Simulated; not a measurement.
According to DFT-PBE with PAW potentials, ReB₂ in the hexagonal phase (P6_3/mmc; Re on 2c, B on 4f) relaxes to a = 2.910 Å, c = 7.496 Å. Against the elements it lies at -0.43 eV/atom, with no fitted shifts.

Electronic character: metallic (no gap).

Measured, for comparison: ΔH_f (eV/atom) -0.22 [room temperature; 298 K; as given in Amanda Wang, Ryan Kingsbury, Matthew McDermott et al., Scientific Reports (2021), doi:10.1038/s41598-021-94550-5] against -0.43. The calculation is for a static lattice.

The workflow started from a Materials Project entry (that database holds measured and hypothetical structures alike); the Crystallography Open Database files this formula in space group No. 194, but the cells were not matched. Whether it is the stable phase at ambient conditions was not checked. Symmetry was held in the PBE relaxation; whether a distortion lowers the energy is not shown. The run is not spin-polarised. The references are the lowest solids computed at this level, not always the standard phases. Spin–orbit coupling is left out wherever it is not named.

Potentials: the later of the program's two PAW sets.
